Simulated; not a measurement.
**AlF2 (doublet): one geometry, many settings at angle F2–Al1–F3 = 107.5°**

Aim: run AlF2 (doublet) at one geometry under a spread of methods and options, and see what each costs and gives.

The runs use an electronic-structure code, Gaussian basis; the settings change from run to run.

32 further runs of the same task are left out: 16 for a known fault of the program, 2 for a mislabelled method, 13 that didn't finish, 1 set aside as unsound or not needed.

## (1) The system

The geometry derives from a PBE0/def2-TZVP stationary point (not a proven minimum). One angle is set to the value named; bond lengths are kept.

3 atoms, charge 0, spin multiplicity 2.

Atoms are counted from 1 here; the program's logs count them from 0.

Bond lengths: Al1–F2 1.647 Å, Al1–F3 1.647 Å. Angles: F2–Al1–F3 107.5°.

## (2) BCCD on UHF/STO-3G

Contents of in.yaml:

```yaml
crystal:
  periodic: [false, false, false]
  atoms:
    - {symbol: Al, position_ang: [0.000000, -0.569325, 0.000000]}
    - {symbol: F, position_ang: [0.000000, 0.404278, -1.327828]}
    - {symbol: F, position_ang: [0.000000, 0.404278, 1.327828]}
basis:
  gaussian: {orbitals: STO-3G, point_charges: [{charge: -1.00, position_ang: [3.594, -0.932, 0.187]}]}
magnetization: {spin_polarized: true, initial_magnetization: 1}
correlation: {method: bccd, electrons: outside_noble_gas}
accuracy: high
```

Launch:

```console
$ dft run in.yaml --threads 1 --pin off --events-out ev --progress --plain --max-ram 2393MiB
```

The log of the run:

```text
Functional definition: HF
  name "HF"
  cite "Fock, Z. Phys. 61, 126 (1930) doi:10.1007/BF01340294"
  parent pbe
  exchange = exact_x
  correlation = 0
334 factors; integrals over basis functions are off by at most 3.4e-8 eV
mean field evaluation 1: about -11837.1002 eV, gradient 1.7e1 eV
mean field evaluation 2: about -11837.1424 eV, gradient 1.7e1 eV
mean field evaluation 4: about -11840.2996 eV, gradient 1.3e0 eV
mean field evaluation 8: about -11840.3274 eV, gradient 2.2e-2 eV
mean field evaluation 16: about -11840.2834 eV, gradient 2.4e-1 eV
mean field -11840.32743508 eV, -435.1240075770 hartree, gradient 6.5e-8 eV, S^2 0.756672; 0 other end points of the search recorded, 0 dependent functions left out
7 core orbitals not correlated: weight in the atoms' cores, before any rotation towards them, 1.000 or more for the frozen orbitals, at most 0.000 for the correlated occupied ones
reference -11840.32743508 eV, -435.1240075770 hartree; 9, 8 occupied and 3, 4 virtual orbitals, 334 factors
second order -1.30011297 eV of doubles, -0.00000000 eV of singles
cycle   1  -1.35400411 eV  change   -5.4e-2 eV  update   8.5e-2
cycle   2  -1.51525278 eV  change   -1.6e-1 eV  update   2.5e-2
cycle   3  -1.52553111 eV  change   -1.0e-2 eV  update   1.7e-2
cycle   4  -1.52515422 eV  change    3.8e-4 eV  update   4.5e-3
cycle   5  -1.52612762 eV  change   -9.7e-4 eV  update   2.0e-3
cycle   6  -1.52615151 eV  change   -2.4e-5 eV  update   9.0e-4
cycle   7  -1.52578099 eV  change    3.7e-4 eV  update   3.7e-4
cycle   8  -1.52582102 eV  change   -4.0e-5 eV  update   1.3e-4
cycle   9  -1.52592760 eV  change   -1.1e-4 eV  update   5.3e-5
cycle  10  -1.52589949 eV  change    2.8e-5 eV  update   2.1e-5
cycle  11  -1.52589760 eV  change    1.9e-6 eV  update   6.8e-6
cycle  12  -1.52589832 eV  change   -7.2e-7 eV  update   3.4e-6
cycle  13  -1.52589744 eV  change    8.8e-7 eV  update   1.6e-6
cycle  14  -1.52589769 eV  change   -2.5e-7 eV  update   5.0e-7
cycle  15  -1.52589763 eV  change    6.4e-8 eV  update   1.7e-7
cycle  16  -1.52589760 eV  change    2.9e-8 eV  update   7.3e-8
cycle  17  -1.52589757 eV  change    2.8e-8 eV  update   4.7e-8
cycle  18  -1.52589759 eV  change   -2.0e-8 eV  update   2.8e-8
cycle  19  -1.52589741 eV  change    1.8e-7 eV  update   4.8e-8
cycle  20  -1.52589742 eV  change   -8.2e-9 eV  update   2.3e-8
cycle  21  -1.52589740 eV  change    1.7e-8 eV  update   8.8e-9
cycle  22  -1.52589740 eV  change   4.4e-10 eV  update   4.1e-9
cycle  23  -1.52589740 eV  change  -7.5e-10 eV  update   2.2e-9
cycle  24  -1.52589740 eV  change  -8.2e-10 eV  update  9.3e-10
Total energy: -11841.85333248 eV, -435.1800832723 hartree
```

It took 0.49 s on 1 thread of Arm Neoverse N1, shared host.

From the report: ⟨S²⟩ of the determinant 0.757 (pure doublet: 0.75); correlation -1.5259 eV; largest double amplitude 0.04.

## (3) HF/cc-pVDZ

Contents of in.yaml:

```yaml
crystal:
  periodic: [false, false, false]
  atoms:
    - {symbol: Al, position_ang: [0.000000, -0.569325, 0.000000]}
    - {symbol: F, position_ang: [0.000000, 0.404278, -1.327828]}
    - {symbol: F, position_ang: [0.000000, 0.404278, 1.327828]}
basis:
  gaussian: {orbitals: cc-pVDZ}
magnetization: {spin_polarized: false, initial_magnetization: 1}
hamiltonian: {xc: hf}
accuracy: high
output: {orbitals: {seedname: orbitals}}
```

Launched as before.

The log of the run:

```text
Functional definition: HF
  name "HF"
  cite "Fock, Z. Phys. 61, 126 (1930) doi:10.1007/BF01340294"
  parent pbe
  exchange = exact_x
  correlation = 0
898 factors; integrals over basis functions are off by at most 3.0e-9 eV
mean field evaluation 1: about -11994.6006 eV, gradient 3.8e1 eV
mean field evaluation 2: about -11994.6459 eV, gradient 3.8e1 eV
mean field evaluation 4: about -11997.7525 eV, gradient 1.3e0 eV
mean field evaluation 8: about -11997.7955 eV, gradient 8.6e-2 eV
mean field evaluation 16: about -11997.7957 eV, gradient 2.1e-8 eV
mean field -11997.79567181 eV, -440.9108585410 hartree, gradient 2.1e-8 eV, S^2 0.750000; 0 other end points of the search recorded, 0 dependent functions left out
reference -11997.79567181 eV, -440.9108585410 hartree; 16, 15 occupied and 30, 31 virtual orbitals, 898 factors
Total energy: -11997.79567181 eV, -440.9108585410 hartree
```

It took 1.1 s on 1 thread of Arm Neoverse N1, shared host.

## (4) CISD/cc-pVDZ

in.yaml: that of step 3 with these lines changed.

```diff
@@ -9,4 +9,4 @@
 magnetization: {spin_polarized: false, initial_magnetization: 1}
-hamiltonian: {xc: hf}
+correlation: {active_space: {ras: {orbitals: [8, 1, 30], electrons: 17, max_holes: 2, max_particles: 2}, fixed_orbitals: true}}
 accuracy: high
-output: {orbitals: {seedname: orbitals}}
+scf: {lower_state_search: full}
```

Launched as before.

The log of the run:

```text
Functional definition: HF
  name "HF"
  cite "Fock, Z. Phys. 61, 126 (1930) doi:10.1007/BF01340294"
  parent pbe
  exchange = exact_x
  correlation = 0
898 factors; integrals over basis functions are off by at most 3.0e-9 eV
mean field evaluation 1: about -11994.6006 eV, gradient 3.8e1 eV
mean field evaluation 2: about -11994.6459 eV, gradient 3.8e1 eV
mean field evaluation 4: about -11997.7525 eV, gradient 1.3e0 eV
mean field evaluation 8: about -11997.7955 eV, gradient 8.6e-2 eV
mean field evaluation 16: about -11997.7957 eV, gradient 2.1e-8 eV
mean field evaluation 32: about -11915.8544 eV, gradient 2.3e2 eV
mean field evaluation 64: about -11997.7956 eV, gradient 6.7e-2 eV
mean field evaluation 96: about -11997.7954 eV, gradient 2.3e-1 eV
mean field evaluation 128: about -11997.7950 eV, gradient 3.9e-1 eV
mean field -11997.79567181 eV, -440.9108585410 hartree, gradient 2.1e-8 eV, S^2 0.750000; 7 other end points of the search recorded, 0 dependent functions left out
reference -11997.79567181 eV, -440.9108585410 hartree; 16, 15 occupied and 30, 31 virtual orbitals, 898 factors
state -12008.41692042 eV, -441.3011822282 hartree
Total energy: -12008.41692042 eV, -441.3011822282 hartree
```

It took 12 s on 1 thread of Arm Neoverse N1, shared host.

From the report: 38,254 determinants.

## (5) CCSD on ROHF/STO-3G

Contents of in.yaml:

```yaml
crystal:
  periodic: [false, false, false]
  atoms:
    - {symbol: Al, position_ang: [0.000000, -0.569325, 0.000000]}
    - {symbol: F, position_ang: [0.000000, 0.404278, -1.327828]}
    - {symbol: F, position_ang: [0.000000, 0.404278, 1.327828]}
basis:
  gaussian: {orbitals: STO-3G, point_charges: [{charge: 0.50, position_ang: [2.575, 0.363, -0.901]}]}
magnetization: {spin_polarized: false, initial_magnetization: 1}
correlation: {method: ccsd, electrons: outside_noble_gas}
scf: {lower_state_search: off}
```

The command is unchanged.

The log of the run:

```text
Functional definition: HF
  name "HF"
  cite "Fock, Z. Phys. 61, 126 (1930) doi:10.1007/BF01340294"
  parent pbe
  exchange = exact_x
  correlation = 0
these checks for a lower state are left out or cut short: stability, starts, cluster_reference, orbital_swaps, neighbouring_geometries, increment
235 factors; integrals over basis functions are off by at most 1.7e-5 eV
mean field evaluation 1: about -11836.4285 eV, gradient 2.3e1 eV
mean field evaluation 2: about -11836.4659 eV, gradient 2.3e1 eV
mean field evaluation 4: about -11839.6238 eV, gradient 1.7e0 eV
mean field evaluation 8: about -11839.6671 eV, gradient 2.5e-2 eV
mean field -11839.66709658 eV, -435.0997405848 hartree, gradient 2.6e-6 eV, S^2 0.750000; 0 other end points of the search recorded, 0 dependent functions left out
7 core orbitals not correlated: weight in the atoms' cores, before any rotation towards them, 1.000 or more for the frozen orbitals, at most 0.000 for the correlated occupied ones
reference -11839.66709658 eV, -435.0997405848 hartree; 9, 8 occupied and 3, 4 virtual orbitals, 235 factors
second order -1.39803162 eV of doubles, -0.02328262 eV of singles
cycle   1  -1.46449254 eV  change   -4.3e-2 eV  update   9.3e-2
cycle   2  -1.65113386 eV  change   -1.9e-1 eV  update   3.2e-2
cycle   3  -1.70892324 eV  change   -5.8e-2 eV  update   2.1e-2
cycle   4  -1.71312931 eV  change   -4.2e-3 eV  update   5.7e-3
cycle   5  -1.71492701 eV  change   -1.8e-3 eV  update   2.3e-3
cycle   6  -1.71578186 eV  change   -8.5e-4 eV  update   1.1e-3
cycle   7  -1.71559444 eV  change    1.9e-4 eV  update   4.3e-4
cycle   8  -1.71541158 eV  change    1.8e-4 eV  update   1.5e-4
cycle   9  -1.71548922 eV  change   -7.8e-5 eV  update   6.1e-5
cycle  10  -1.71550052 eV  change   -1.1e-5 eV  update   2.5e-5
cycle  11  -1.71549510 eV  change    5.4e-6 eV  update   1.2e-5
Total energy: -11841.38259169 eV, -435.1627838671 hartree
Checks for a lower state left out: stability, starts, cluster_reference, orbital_swaps, neighbouring_geometries, increment
```

It took 0.24 s on 1 thread of Arm Neoverse N1, shared host.

From the report: correlation -1.7155 eV; T1 0.024; largest double amplitude 0.03.

## (6) CCSD on UHF/cc-pVDZ

Contents of in.yaml:

```yaml
crystal:
  periodic: [false, false, false]
  atoms:
    - {symbol: Al, position_ang: [0.000000, -0.569325, 0.000000]}
    - {symbol: F, position_ang: [0.000000, 0.404278, -1.327828]}
    - {symbol: F, position_ang: [0.000000, 0.404278, 1.327828]}
basis:
  gaussian: {orbitals: cc-pVDZ, fitting: {mean_field: def2-universal-jkfit}, point_charges: [{charge: 0.50, position_ang: [4.571, -0.345, 0.493]}]}
magnetization: {spin_polarized: true, initial_magnetization: 1}
correlation: {method: ccsd, electrons: all}
output: {forces: true}
```

The command is unchanged.

The log of the run:

```text
Functional definition: HF
  name "HF"
  cite "Fock, Z. Phys. 61, 126 (1930) doi:10.1007/BF01340294"
  parent pbe
  exchange = exact_x
  correlation = 0
282 factors; integrals over basis functions are off by at most 1.8e-1 eV
mean field evaluation 1: about -11994.5671 eV, gradient 2.7e1 eV
mean field evaluation 2: about -11996.6018 eV, gradient 1.9e1 eV
mean field evaluation 4: about -11997.7014 eV, gradient 6.5e-1 eV
mean field evaluation 8: about -11994.5672 eV, gradient 2.7e1 eV
mean field -11997.71002558 eV, -440.9077111002 hartree, gradient 9.3e-7 eV, S^2 0.751461; 0 other end points of the search recorded, 0 dependent functions left out
reference -11997.71002558 eV, -440.9077111002 hartree; 16, 15 occupied and 30, 31 virtual orbitals, 282 factors
second order -11.63209622 eV of doubles, -0.00000000 eV of singles
cycle   1  -11.40044381 eV  change    2.3e-1 eV  update   8.8e-2
cycle   2  -11.63894811 eV  change   -2.4e-1 eV  update   2.7e-2
cycle   3  -11.71684020 eV  change   -7.8e-2 eV  update   1.7e-2
cycle   4  -11.71338026 eV  change    3.5e-3 eV  update   4.4e-3
cycle   5  -11.70864941 eV  change    4.7e-3 eV  update   1.9e-3
cycle   6  -11.70928982 eV  change   -6.4e-4 eV  update   6.4e-4
cycle   7  -11.70959892 eV  change   -3.1e-4 eV  update   2.5e-4
cycle   8  -11.70960314 eV  change   -4.2e-6 eV  update   1.0e-4
cycle   9  -11.70960715 eV  change   -4.0e-6 eV  update   3.8e-5
cycle  10  -11.70960642 eV  change    7.3e-7 eV  update   1.1e-5
cycle  11  -11.70960715 eV  change   -7.3e-7 eV  update   4.7e-6
cycle  12  -11.70960951 eV  change   -2.4e-6 eV  update   1.6e-6
the calculation of the forces begins
Total energy: -12009.41963509 eV, -441.3380313125 hartree
Atom 0 at     0.000000    -0.569325     0.000000 Å, force    -0.200422    -1.097927    -0.044180 eV/Å
Atom 1 at     0.000000     0.404278    -1.327828 Å, force     0.064104     0.525265    -1.536547 eV/Å
Atom 2 at     0.000000     0.404278     1.327828 Å, force     0.090079     0.537552     1.568194 eV/Å
Dipole moment:    -0.098518    -0.574325    -0.008126 e Å
```

Run time: 15 s. Hardware: 1 thread of Arm Neoverse N1, shared host.

From the report: ⟨S²⟩ of the determinant 0.751 (pure doublet: 0.75); correlation -11.7096 eV; T1 0.013; largest double amplitude 0.02.

## (7) CCSD(T) on ROHF/cc-pVDZ

Contents of in.yaml:

```yaml
crystal:
  periodic: [false, false, false]
  atoms:
    - {symbol: Al, position_ang: [0.000000, -0.569325, 0.000000]}
    - {symbol: F, position_ang: [0.000000, 0.404278, -1.327828]}
    - {symbol: F, position_ang: [0.000000, 0.404278, 1.327828]}
basis:
  gaussian: {orbitals: cc-pVDZ}
magnetization: {spin_polarized: false, initial_magnetization: 1}
correlation: {method: ccsd_t, electrons: outside_noble_gas}
accuracy: high
output: {forces: true}
```

Same command.

The log of the run:

```text
Functional definition: HF
  name "HF"
  cite "Fock, Z. Phys. 61, 126 (1930) doi:10.1007/BF01340294"
  parent pbe
  exchange = exact_x
  correlation = 0
898 factors; integrals over basis functions are off by at most 3.0e-9 eV
mean field evaluation 1: about -11994.6006 eV, gradient 3.8e1 eV
mean field evaluation 2: about -11994.6459 eV, gradient 3.8e1 eV
mean field evaluation 4: about -11997.7525 eV, gradient 1.3e0 eV
mean field evaluation 8: about -11997.7955 eV, gradient 8.6e-2 eV
mean field evaluation 16: about -11997.7957 eV, gradient 2.1e-8 eV
mean field -11997.79567181 eV, -440.9108585410 hartree, gradient 2.1e-8 eV, S^2 0.750000; 0 other end points of the search recorded, 0 dependent functions left out
mean field evaluation 32: about -11997.7991 eV, gradient 7.1e-1 eV
7 core orbitals not correlated: weight in the atoms' cores, before any rotation towards them, 1.000 or more for the frozen orbitals, at most 0.000 for the correlated occupied ones
reference -11997.79567181 eV, -440.9108585410 hartree; 9, 8 occupied and 30, 31 virtual orbitals, 898 factors
second order -11.36277468 eV of doubles, -0.00726906 eV of singles
cycle   1  -11.16074904 eV  change    2.1e-1 eV  update   8.7e-2
cycle   2  -11.39552485 eV  change   -2.3e-1 eV  update   2.7e-2
cycle   3  -11.47374227 eV  change   -7.8e-2 eV  update   1.7e-2
cycle   4  -11.47024319 eV  change    3.5e-3 eV  update   4.5e-3
cycle   5  -11.46559084 eV  change    4.7e-3 eV  update   2.0e-3
cycle   6  -11.46633062 eV  change   -7.4e-4 eV  update   6.6e-4
cycle   7  -11.46666594 eV  change   -3.4e-4 eV  update   2.6e-4
cycle   8  -11.46666586 eV  change    7.8e-8 eV  update   1.0e-4
cycle   9  -11.46666742 eV  change   -1.6e-6 eV  update   3.7e-5
cycle  10  -11.46666806 eV  change   -6.3e-7 eV  update   1.1e-5
cycle  11  -11.46666932 eV  change   -1.3e-6 eV  update   4.6e-6
cycle  12  -11.46667112 eV  change   -1.8e-6 eV  update   1.6e-6
cycle  13  -11.46667070 eV  change    4.2e-7 eV  update   5.5e-7
cycle  14  -11.46667054 eV  change    1.6e-7 eV  update   2.3e-7
cycle  15  -11.46667061 eV  change   -7.0e-8 eV  update   9.4e-8
cycle  16  -11.46667061 eV  change   -1.5e-9 eV  update   3.6e-8
cycle  17  -11.46667062 eV  change   -6.5e-9 eV  update   1.6e-8
cycle  18  -11.46666996 eV  change    6.5e-7 eV  update   6.2e-8
cycle  19  -11.46667000 eV  change   -3.4e-8 eV  update   1.6e-8
cycle  20  -11.46666997 eV  change    2.4e-8 eV  update   4.9e-9
cycle  21  -11.46666997 eV  change    2.5e-9 eV  update   1.9e-9
cycle  22  -11.46666997 eV  change   4.5e-10 eV  update  6.8e-10
perturbative correction -0.17816834 eV, -0.0065475656 hartree
the calculation of the forces begins
Total energy: -12009.44051012 eV, -441.3387984556 hartree
Atom 0 at     0.000000    -0.569325     0.000000 Å, force     0.000000    -1.168923    -0.000000 eV/Å
Atom 1 at     0.000000     0.404278    -1.327828 Å, force     0.000000     0.584461    -1.627230 eV/Å
Atom 2 at     0.000000     0.404278     1.327828 Å, force    -0.000000     0.584461     1.627230 eV/Å
Dipole moment:    -0.000000    -0.553949    -0.000000 e Å
```

Run time: 23 s. Hardware: 1 thread of Arm Neoverse N1, shared host.

From the report: correlation -11.6448 eV; T1 0.018; largest double amplitude 0.02.

## (8) All runs side by side

Where basis and cores are those of an earlier UCCSDT(Q)/cc-pVDZ run (-12009.4806 eV), and the state is the same kind, the miss against it is given.

```csv
level,correlated,functions,energy (eV),from UCCSDT(Q) (meV),time
BCCD on UHF/STO-3G (beside a point charge),outside noble gas,19,-11841.8533,,0.49 s
HF/cc-pVDZ,,46,-11997.7957,11684.9,1.1 s
CISD/cc-pVDZ,outside noble gas,46,-12008.4169,1063.7,12 s
CCSD on ROHF/STO-3G (beside a point charge),outside noble gas,19,-11841.3826,,0.24 s
CCSD on UHF/cc-pVDZ (beside a point charge),all,46,-12009.4196,,15 s
CCSD(T) on ROHF/cc-pVDZ,outside noble gas,46,-12009.4405,40.1,23 s
```

## (9) What came out

| quantity | value |
| --- | --- |
| runs | 6 |
| quickest | CCSD on ROHF/STO-3G (beside a point charge), 0.24 s |
| slowest | CCSD(T) on ROHF/cc-pVDZ, 23 s |

**Reading.** Total energies in different bases, with other cores or another treatment of relativity can't be set against each other. CCSD(T) on ROHF/cc-pVDZ took 94 times as long as CCSD on ROHF/STO-3G (beside a point charge); the jobs differ in more than the method. Among the correlated runs with a miss given, it spans +40 to +1064 meV. Hartree-Fock, CASSCF and CASCI lack dynamic correlation by design.
